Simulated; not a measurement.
# C3H5FO: one molecule under many settings

How do the results and run time of C3H5FO respond when the settings are drawn wide?

The runs use an electronic-structure code, Gaussian basis; the settings change from run to run.

## 1. The molecule

The geometry comes from an earlier relaxation with PBE0-D4 in a triple-zeta def2 set; it is a stationary point, not always the lowest conformer.

SMILES `FC1CCO1`, 10 atoms, charge 0, spin multiplicity 1.

Atoms are counted from 1 here; the program's logs count them from 0.

Bond lengths: F1–C2 1.371 Å, C2–C3 1.523 Å, C2–O5 1.398 Å, C2–H6 1.094 Å, C3–C4 1.530 Å, C3–H7 1.088 Å, C3–H8 1.089 Å, C4–O5 1.442 Å, C4–H9 1.092 Å, C4–H10 1.093 Å. Angles: F1–C2–C3 113.3°, F1–C2–O5 111.2°, F1–C2–H6 106.3°, C3–C2–O5 92.8°, C3–C2–H6 119.9°, O5–C2–H6 112.8°, C2–C3–C4 84.1°, C2–C3–H7 113.6°, C2–C3–H8 114.9°, C4–C3–H7 116.4°, C4–C3–H8 115.5°, H7–C3–H8 110.2°, C3–C4–O5 90.8°, C3–C4–H9 116.0°, C3–C4–H10 116.2°, O5–C4–H9 111.2°, O5–C4–H10 111.6°, H9–C4–H10 109.8° and more.

## 2. SVWN5/6-31G

This run has multiplicity 3, coordinates scaled by 0.92, the search for lower states set to off.

in.yaml reads:

```yaml
crystal:
  periodic: [false, false, false]
  atoms:
    - {symbol: F, position_ang: [-1.836974, -0.400933, -0.380430]}
    - {symbol: C, position_ang: [-0.907688, 0.191557, 0.233402]}
    - {symbol: C, position_ang: [0.223011, 0.422518, -0.561136]}
    - {symbol: C, position_ang: [0.834106, -0.520047, 0.287797]}
    - {symbol: O, position_ang: [-0.274746, -0.614156, 1.010414]}
    - {symbol: H, position_ang: [-1.337201, 0.955221, 0.728807]}
    - {symbol: H, position_ang: [0.103789, 0.149051, -1.516729]}
    - {symbol: H, position_ang: [0.591978, 1.352129, -0.510201]}
    - {symbol: H, position_ang: [1.600755, -0.181892, 0.841681]}
    - {symbol: H, position_ang: [1.079511, -1.400460, -0.130935]}
basis:
  gaussian: {orbitals: 6-31G}
magnetization: {spin_polarized: true, initial_magnetization: 2}
hamiltonian: {xc: {name: SVWN5}}
scf: {lower_state_search: off}
output: {forces: true}
```

On the command line:

```sh
dft run in.yaml --threads 4 --pin off --events-out ev --progress --plain --max-ram 10444MiB
```

Log, cut to the lines that bear on the results:

```text
Functional definition: SVWN5
  name "SVWN5"
  cite "Dirac, Proc. Camb. Phil. Soc. 26, 376 (1930) doi:10.1017/S0305004100016108"
  cite "Slater, Phys. Rev. 81, 385 (1951) doi:10.1103/PhysRev.81.385"
  cite "Vosko, Wilk & Nusair, Can. J. Phys. 58, 1200 (1980) doi:10.1139/p80-159"
[...]
691 factors; integrals over basis functions are off by at most 1.6e-4 eV
[...]
mean field -7879.92397071 eV, -289.5818647192 hartree, gradient 2.8e-6 eV, S^2 2.001004; 0 other end points of the search recorded, 0 dependent functions left out
[...]
reference -7879.92399128 eV, -289.5818654753 hartree; 21, 19 occupied and 34, 36 virtual orbitals, 691 factors
Total energy: -7879.92399128 eV, -289.5818654753 hartree
Atom 0 at    -1.836974    -0.400933    -0.380430 Å, force    -7.061489    -3.503960    -3.575702 eV/Å
Atom 1 at    -0.907688     0.191557     0.233402 Å, force    -1.761021     3.081398    -3.294287 eV/Å
Atom 2 at     0.223011     0.422518    -0.561136 Å, force     1.410175    -0.225064    -2.043534 eV/Å
Atom 3 at     0.834106    -0.520047     0.287797 Å, force     5.431852     2.300418    -3.820718 eV/Å
Atom 4 at    -0.274746    -0.614156     1.010414 Å, force    -3.231549    -6.097456    11.275084 eV/Å
Atom 5 at    -1.337201     0.955221     0.728807 Å, force    -1.445630     4.106006     3.295606 eV/Å
Atom 6 at     0.103789     0.149051    -1.516729 Å, force    -0.802978    -1.261644    -4.178830 eV/Å
Atom 7 at     0.591978     1.352129    -0.510201 Å, force     2.294280     4.958807     0.753792 eV/Å
Atom 8 at     1.600755    -0.181892     0.841681 Å, force     3.959736     1.091596     3.476252 eV/Å
Atom 9 at     1.079511    -1.400460    -0.130935 Å, force     1.206625    -4.450099    -1.887664 eV/Å
Dipole moment:     0.150797     0.078858    -0.156426 e Å
Checks for a lower state left out: stability, starts, cluster_reference, orbital_swaps, neighbouring_geometries, increment
```

Wall time 0.55 s (4 threads of Arm Neoverse V1, shared host).

Largest force 13.219 eV/Å, dipole 1.11 D, ⟨S²⟩ 2.001.

## 3. wB97X/def2-mTZVPP

This run has the search for lower states set to full.

in.yaml reads:

```yaml
crystal:
  periodic: [false, false, false]
  atoms:
    - {symbol: F, position_ang: [-1.996711, -0.435797, -0.413511]}
    - {symbol: C, position_ang: [-0.986617, 0.208215, 0.253697]}
    - {symbol: C, position_ang: [0.242404, 0.459259, -0.609931]}
    - {symbol: C, position_ang: [0.906637, -0.565269, 0.312823]}
    - {symbol: O, position_ang: [-0.298637, -0.667560, 1.098276]}
    - {symbol: H, position_ang: [-1.453480, 1.038283, 0.792181]}
    - {symbol: H, position_ang: [0.112814, 0.162012, -1.648619]}
    - {symbol: H, position_ang: [0.643455, 1.469705, -0.554567]}
    - {symbol: H, position_ang: [1.739952, -0.197708, 0.914871]}
    - {symbol: H, position_ang: [1.173382, -1.522239, -0.142321]}
basis:
  gaussian: {orbitals: def2-mTZVPP}
hamiltonian: {xc: {name: wB97X}}
scf: {lower_state_search: full}
output: {forces: true}
```

Same command.

Log, cut to the lines that bear on the results:

```text
Functional definition: wB97X
  name "wB97X"
  cite "Chai & Head-Gordon, J. Chem. Phys. 128, 084106 (2008) doi:10.1063/1.2834918"
  cite "Becke, J. Chem. Phys. 107, 8554 (1997) doi:10.1063/1.475007"
[...]
  # The coefficients of nought are those of the uniform gas.
[...]
      + exact_x_lr(omega)
[...]
      + integral(e_c_pw_opposite_spin*poly(b97_u_opposite, 1, cos1, cos2, cos3, cos4))
1145 factors; their error is unknown
283 factors; integrals over basis functions are off by at most 7.7e-6 eV
[...]
mean field -7956.57030464 eV, -292.3985655386 hartree, gradient 2.3e-5 eV, S^2 0.000000; 0 other end points of the search recorded, 0 dependent functions left out
[...]
reference -7956.57028171 eV, -292.3985646958 hartree; 20, 20 occupied and 110, 110 virtual orbitals, 1145 factors
Total energy: -7956.57028171 eV, -292.3985646958 hartree
Atom 0 at    -1.996711    -0.435797    -0.413511 Å, force    -0.217052    -0.154194    -0.170632 eV/Å
Atom 1 at    -0.986617     0.208215     0.253697 Å, force     0.065314     0.261192     0.165090 eV/Å
Atom 2 at     0.242404     0.459259    -0.609931 Å, force     0.022838     0.070552    -0.119226 eV/Å
Atom 3 at     0.906637    -0.565269     0.312823 Å, force     0.212900    -0.084276    -0.016850 eV/Å
Atom 4 at    -0.298637    -0.667560     1.098276 Å, force    -0.044512    -0.075022     0.135595 eV/Å
Atom 5 at    -1.453480     1.038283     0.792181 Å, force     0.010616    -0.025230    -0.008814 eV/Å
Atom 6 at     0.112814     0.162012    -1.648619 Å, force    -0.008787    -0.017782    -0.007233 eV/Å
Atom 7 at     0.643455     1.469705    -0.554567 Å, force    -0.001702     0.010212     0.017799 eV/Å
Atom 8 at     1.739952    -0.197708     0.914871 Å, force    -0.015231     0.006502     0.003308 eV/Å
Atom 9 at     1.173382    -1.522239    -0.142321 Å, force    -0.024383     0.008045     0.000962 eV/Å
Dipole moment:     0.449943     0.344220    -0.169585 e Å
```

It took 4 s on 4 threads of Arm Neoverse V1, shared host.

Largest force 0.316 eV/Å, dipole 2.84 D.

## 4. B2PLYP/6-31G*

Options: unrestricted orbitals, high accuracy.

Edit in.yaml of step 3 so:

```diff
@@ -14,5 +14,6 @@
 basis:
-  gaussian: {orbitals: def2-mTZVPP}
-hamiltonian: {xc: {name: wB97X}}
-scf: {lower_state_search: full}
+  gaussian: {orbitals: "6-31G*"}
+magnetization: {spin_polarized: true, initial_magnetization: 0}
+hamiltonian: {xc: {name: B2PLYP}}
+accuracy: high
 output: {forces: true}
```

Launched as before.

Log, cut to the lines that bear on the results:

```text
Functional definition: B2PLYP
  name "B2PLYP"
  cite "Grimme, J. Chem. Phys. 124, 034108 (2006) doi:10.1063/1.2148954"
  cite "Becke, Phys. Rev. A 38, 3098 (1988) doi:10.1103/PhysRevA.38.3098"
  cite "Lee, Yang & Parr, Phys. Rev. B 37, 785 (1988) doi:10.1103/PhysRevB.37.785"
[...]
1996 factors; integrals over basis functions are off by at most 3.3e-9 eV
[...]
mean field -7940.95208027 eV, -291.8246063791 hartree, gradient 5.7e-8 eV, S^2 0.000000; 0 other end points of the search recorded, 0 dependent functions left out
5 core orbitals not correlated: weight in the atoms' cores, before any rotation towards them, 1.000 or more for the frozen orbitals, at most 0.000 for the correlated occupied ones
reference -7940.95209922 eV, -291.8246070756 hartree; 15, 15 occupied and 65, 65 virtual orbitals, 1996 factors
second order -24.18650677 eV of doubles, -0.00000000 eV of singles
[...]
Atom 0 at    -1.996711    -0.435797    -0.413511 Å, force    -0.293136    -0.158982    -0.237153 eV/Å
Atom 1 at    -0.986617     0.208215     0.253697 Å, force    -0.220158     0.315383     0.014871 eV/Å
Atom 2 at     0.242404     0.459259    -0.609931 Å, force     0.047782     0.181061    -0.198204 eV/Å
Atom 3 at     0.906637    -0.565269     0.312823 Å, force     0.366411    -0.114700    -0.060799 eV/Å
Atom 4 at    -0.298637    -0.667560     1.098276 Å, force    -0.053737    -0.269728     0.536331 eV/Å
Atom 5 at    -1.453480     1.038283     0.792181 Å, force     0.044840     0.023780     0.013290 eV/Å
Atom 6 at     0.112814     0.162012    -1.648619 Å, force    -0.017986    -0.004908    -0.056949 eV/Å
Atom 7 at     0.643455     1.469705    -0.554567 Å, force     0.047368     0.058842    -0.012046 eV/Å
Atom 8 at     1.739952    -0.197708     0.914871 Å, force     0.046770    -0.009274     0.010911 eV/Å
Atom 9 at     1.173382    -1.522239    -0.142321 Å, force     0.031846    -0.021474    -0.010251 eV/Å
Dipole moment:     0.414324     0.322195    -0.182970 e Å
```

Wall time 13 s (4 threads of Arm Neoverse V1, shared host); peak memory 0.51 GiB.

Largest force 0.603 eV/Å, dipole 2.67 D, ⟨S²⟩ 0.000.

## 5. wB97M-V/def2-TZVPP

Set apart from the defaults: charge +1, multiplicity 2.

Edit in.yaml of step 4 so:

```diff
@@ -14,6 +14,6 @@
 basis:
-  gaussian: {orbitals: "6-31G*"}
-magnetization: {spin_polarized: true, initial_magnetization: 0}
-hamiltonian: {xc: {name: B2PLYP}}
-accuracy: high
+  gaussian: {orbitals: def2-TZVPP}
+total_charge: 1
+magnetization: {spin_polarized: true, initial_magnetization: 1}
+hamiltonian: {xc: {name: wB97M-V}}
 output: {forces: true}
```

Same command.

Log:

```text
Functional definition: wB97M-V
  name "wB97M-V"
  cite "Mardirossian & Head-Gordon, J. Chem. Phys. 144, 214110 (2016) doi:10.1063/1.4952647"
  cite "Becke, J. Chem. Phys. 107, 8554 (1997) doi:10.1063/1.475007"
  cite "Vydrov & Van Voorhis, J. Chem. Phys. 133, 244103 (2010) doi:10.1063/1.3521275"
  # Of w^i u^j: cxij and so on, Table III.
  parameter omega = 0.3/bohr
  parameter cx = 0.15
  parameter cx01 = 1.007
  parameter cx10 = 0.259
  parameter css00 = 0.443
  parameter css04 = -1.437
  parameter css10 = -4.535
  parameter css20 = -3.390
  parameter css43 = 4.278
  parameter cos00 = 1.000
  parameter cos10 = 1.358
  parameter cos20 = 2.924
  parameter cos21 = -8.812
  parameter cos60 = -1.390
  parameter cos61 = 9.142
  parameter b = 6.0
  parameter c = 0.01
  gx(w, u) = 1 - cx + cx01*u + cx10*w
  gss(w, u) = css00 + css04*u^4 + css10*w + css20*w^2 + css43*w^4*u^3
  gos(w, u) = cos00 + cos10*w + (cos20 + cos21*u)*w^2 + (cos60 + cos61*u)*w^6
  exchange = spin_sum(e_x_unif_sr(omega)*gx(b97_w, b97_u_x)) + cx*exact_x_sr(omega) + exact_x_lr(omega)
  correlation = spin_sum(e_c_pw_mod_same_spin*gss(b97_w, b97_u_same))
      + integral(e_c_pw_mod_opposite_spin*gos(b97_w_opposite, b97_u_opposite)) + vv10(b, c)
1142 factors; their error is unknown
276 factors; integrals over basis functions are off by at most 7.9e-6 eV
mean field evaluation 1: about -7938.1459 eV, gradient 4.4e1 eV
mean field evaluation 2: about -7939.1502 eV, gradient 4.5e1 eV
mean field evaluation 4: about -7945.2160 eV, gradient 3.5e0 eV
mean field evaluation 8: about -7945.3531 eV, gradient 1.9e-1 eV
mean field evaluation 16: about -7945.3404 eV, gradient 2.1e-2 eV
mean field evaluation 32: about -7945.3405 eV, gradient 3.1e-5 eV
mean field -7945.34045970 eV, -291.9858763489 hartree, gradient 3.1e-5 eV, S^2 0.754990; 4 other end points of the search recorded, 0 dependent functions left out
the calculation of the forces begins
reference -7945.34049784 eV, -291.9858777504 hartree; 20, 19 occupied and 205, 206 virtual orbitals, 1142 factors
Total energy: -7945.34049784 eV, -291.9858777504 hartree
Atom 0 at    -1.996711    -0.435797    -0.413511 Å, force     0.823256     0.248561     1.132673 eV/Å
Atom 1 at    -0.986617     0.208215     0.253697 Å, force    -1.645850     0.530993    -2.909997 eV/Å
Atom 2 at     0.242404     0.459259    -0.609931 Å, force     0.074850     0.126399    -0.377923 eV/Å
Atom 3 at     0.906637    -0.565269     0.312823 Å, force    -0.269283     1.947721     0.022802 eV/Å
Atom 4 at    -0.298637    -0.667560     1.098276 Å, force     0.735549    -1.794057     0.901082 eV/Å
Atom 5 at    -1.453480     1.038283     0.792181 Å, force     0.294492     0.120402     0.550592 eV/Å
Atom 6 at     0.112814     0.162012    -1.648619 Å, force    -0.068267     0.000430     0.115700 eV/Å
Atom 7 at     0.643455     1.469705    -0.554567 Å, force     0.055114    -0.125081     0.004157 eV/Å
Atom 8 at     1.739952    -0.197708     0.914871 Å, force     0.138575    -0.467992     0.421330 eV/Å
Atom 9 at     1.173382    -1.522239    -0.142321 Å, force    -0.138437    -0.587377     0.139584 eV/Å
Dipole moment:     0.772083     0.235413     0.120064 e Å
```

Wall time 39 s (4 threads of Arm Neoverse V1, shared host); peak memory 1.1 GiB.

Largest force 3.385 eV/Å, ⟨S²⟩ 0.755.

## 6. revPBE/aug-cc-pVDZ

This run has atoms shaken by 0.03 Å, D3(BJ) with three-body dispersion.

in.yaml reads:

```yaml
crystal:
  periodic: [false, false, false]
  atoms:
    - {symbol: F, position_ang: [-1.990213, -0.426381, -0.363244]}
    - {symbol: C, position_ang: [-0.978469, 0.185724, 0.258805]}
    - {symbol: C, position_ang: [0.193452, 0.496945, -0.619807]}
    - {symbol: C, position_ang: [0.914513, -0.489539, 0.257906]}
    - {symbol: O, position_ang: [-0.282818, -0.708574, 1.120569]}
    - {symbol: H, position_ang: [-1.463006, 1.049566, 0.820535]}
    - {symbol: H, position_ang: [0.126060, 0.158097, -1.659984]}
    - {symbol: H, position_ang: [0.662674, 1.480154, -0.541550]}
    - {symbol: H, position_ang: [1.753682, -0.214060, 0.917820]}
    - {symbol: H, position_ang: [1.122555, -1.493020, -0.115691]}
basis:
  gaussian: {orbitals: aug-cc-pVDZ}
hamiltonian: {xc: {name: revPBE}, dispersion: d3bjatm}
output: {forces: true}
```

The command is unchanged.

Log, cut to the lines that bear on the results:

```text
Functional definition: revPBE
  name "revPBE"
  cite "Zhang & Yang, Phys. Rev. Lett. 80, 890 (1998) doi:10.1103/PhysRevLett.80.890"
  cite "Perdew, Burke & Ernzerhof, Phys. Rev. Lett. 77, 3865 (1996) doi:10.1103/PhysRevLett.77.3865"
[...]
1369 factors; their error is unknown
[...]
mean field -7953.84628353 eV, -292.2984596092 hartree, gradient 2.3e-5 eV, S^2 0.000000; 0 other end points of the search recorded, 0 dependent functions left out
[...]
reference -7953.84638303 eV, -292.2984632655 hartree; 20, 20 occupied and 140, 140 virtual orbitals, 1369 factors
Total energy: -7954.28823781 eV, -292.3147011294 hartree
Atom 0 at    -1.990213    -0.426381    -0.363244 Å, force    -1.937535    -1.320317    -1.342150 eV/Å
Atom 1 at    -0.978469     0.185724     0.258805 Å, force    -0.627290     2.179328     2.066360 eV/Å
Atom 2 at     0.193452     0.496945    -0.619807 Å, force     1.345394    -0.000369    -0.600763 eV/Å
Atom 3 at     0.914513    -0.489539     0.257906 Å, force     0.657039    -1.942976     1.654535 eV/Å
Atom 4 at    -0.282818    -0.708574     1.120569 Å, force     0.071060     0.623343    -0.244839 eV/Å
Atom 5 at    -1.463006     1.049566     0.820535 Å, force     0.452221    -0.473475    -0.189217 eV/Å
Atom 6 at     0.126060     0.158097    -1.659984 Å, force    -0.243908     0.157296    -0.209183 eV/Å
Atom 7 at     0.662674     1.480154    -0.541550 Å, force    -0.334920     0.511833    -0.122231 eV/Å
Atom 8 at     1.753682    -0.214060     0.917820 Å, force     0.161294     0.536536    -0.220389 eV/Å
Atom 9 at     1.122555    -1.493020    -0.115691 Å, force     0.456646    -0.271198    -0.792123 eV/Å
Dipole moment:     0.412352     0.311063    -0.208760 e Å
```

Run time: 1.9 s. Hardware: 4 threads of Arm Neoverse V1, shared host.

Largest force 3.068 eV/Å, dipole 2.68 D.

[end of part 1 of 2]
